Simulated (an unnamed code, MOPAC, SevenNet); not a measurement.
# How well does each level of theory give the bulk modulus of zinc-blende InAs?

Reference value: 58.6 GPa (measured, 0 K value with the zero-point phonon effect removed; as tabulated in Mejia-Rodriguez and Trickey (2018), arXiv:1807.09216).

```
level (code)                                     value (GPa)  cell (Å³/atom)
-----------------------------------------------  -----------  --------------
PM6 semi-empirical Hartree-Fock (MOPAC) (MOPAC)            ?           26.68
SevenNet-l3i5 (SevenNet)                                49.1           29.67
LDA (unnamed code)                                            60.1           27.35
PBE (unnamed code)                                            48.5           29.60
PBEsol (unnamed code)                                         55.7           28.19
r²SCAN+SOC (unnamed code)                                        ?           28.48
HSE06 (unnamed code)                                          58.0           28.49
```

Q: Some entries are withheld; supply them.

A: 
- PM6 semi-empirical Hartree-Fock (MOPAC) (MOPAC), value (GPa): 130
- r²SCAN+SOC (unnamed code), value (GPa): 57.3

Errors against the reference: PM6 semi-empirical Hartree-Fock (MOPAC) +122 %, SevenNet-l3i5 -16.2 %, LDA +2.6 %, PBE -17.2 %, PBEsol -4.9 %, r²SCAN+SOC -2.2 %, HSE06 -1.0 %.

Nearest, and too close to rank with a margin of 5.0 % (twice that across the reference) picked here for doubts on the reference and the settings: HSE06 (-1.0 %), r²SCAN+SOC (-2.2 %), LDA (+2.6 %), PBEsol (-4.9 %). PM6 semi-empirical Hartree-Fock (MOPAC) (+122 %) misses by most. Within 15 %: LDA, PBEsol, r²SCAN+SOC, HSE06. Of the first-principles levels, DFT without exact exchange (LDA, PBEsol, r²SCAN+SOC) would do here.

PM6 semi-empirical Hartree-Fock (MOPAC): the method was fitted mainly to molecules. PM6 semi-empirical Hartree-Fock (MOPAC): the run uses a supercell at the zone centre in place of a k mesh. Each level is taken at its own relaxed cell. Cutoffs and k meshes differ between the levels. The unnamed code's density-functional and Hartree–Fock values are scalar-relativistic unless marked +SOC, with PAW data made under PBE.

Machine-learned potentials (SevenNet-l3i5) are trained on DFT data, which may include these solids.

Differences are worked out from the printed values.
